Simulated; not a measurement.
CrO$_{2}$ (rutile): measured values beside static-lattice DFT from the program (plane waves, PAW), each functional on its own relaxed cell.

Basis and source of the measured values:
- a, c: room temperature; as given in Zenji Hiroi, Progress in Solid State Chemistry (2015), arXiv:1503.02262
- gap: metal; temperature not stated; as given in Steven P. Lewis, Philip B. Allen, Taizo Sasaki, Physical review. B, Condensed matter (1997), arXiv:mtrl-th/9608006

| quantity | measured | HSE06 | PBE | PBEsol | r²SCAN |
|---|---|---|---|---|---|
| a (Å) | 4.419 | 4.368 | 4.444 | 4.392 | 4.404 |
| c (Å) | 2.915 | 2.923 | 2.922 | 2.888 | 2.912 |
| gap (eV) | 0.00 | 0.00 | 0.00 | 0.00 | 0.00 |

Where the basis is not the static lattice, differences also hold thermal and zero-point effects, which the calculations leave out.

Spin orders computed, not proven ground states: CrO2, rutile with HSE06 ferromagnetic; CrO2, rutile with PBE ferromagnetic; CrO2, rutile with PBEsol ferromagnetic; CrO2, rutile with r²SCAN ferromagnetic. All cells were relaxed under the symmetry of their starts (and spin orders); stability against distortions was not tested throughout. No Hubbard U is applied.

Potentials: the later of the program's two PAW sets.

The program is a plane-wave DFT code.
